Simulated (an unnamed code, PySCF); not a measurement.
For grey tin (α-Sn), r²SCANh in the unnamed code (plane waves, PAW) gives:

| Property | Result |
|---|---|
| lattice parameter a | 6.542 Å |
| bulk modulus | 45.1 GPa |
| cohesive energy | 3.23 eV/atom |

Q: What does MP2 (GTH pseudopotentials, Gaussian basis; PySCF) give for the same quantities?

A: 
- lattice constant a: 6.444 Å (falls by 1.5 %)
- bulk modulus: 47.4 GPa (rises by 5.1 %)
- cohesive energy: 3.71 eV/atom (increases by 0.48 eV/atom)

For comparison: lattice constant a 6.477 Å (measured, static lattice: zero-point anharmonic expansion removed; as tabulated in Mejia-Rodriguez and Trickey (2018), arXiv:1807.09216); bulk modulus 42.8 GPa (measured, 0 K value with the zero-point phonon effect removed; as tabulated in Mejia-Rodriguez and Trickey (2018), arXiv:1807.09216).

Changes are worked out from the printed values.

Unless a cell is named, each level is at its own relaxed cell (r²SCANh 34.99, MP2 33.45 Å³/atom).

Levels without +SOC leave out spin–orbit coupling, which shifts energies and cells of such heavy elements.

The unnamed code's density-functional and Hartree–Fock values are scalar-relativistic unless marked +SOC, with PAW data made under PBE.

The unnamed code is an electronic-structure program.
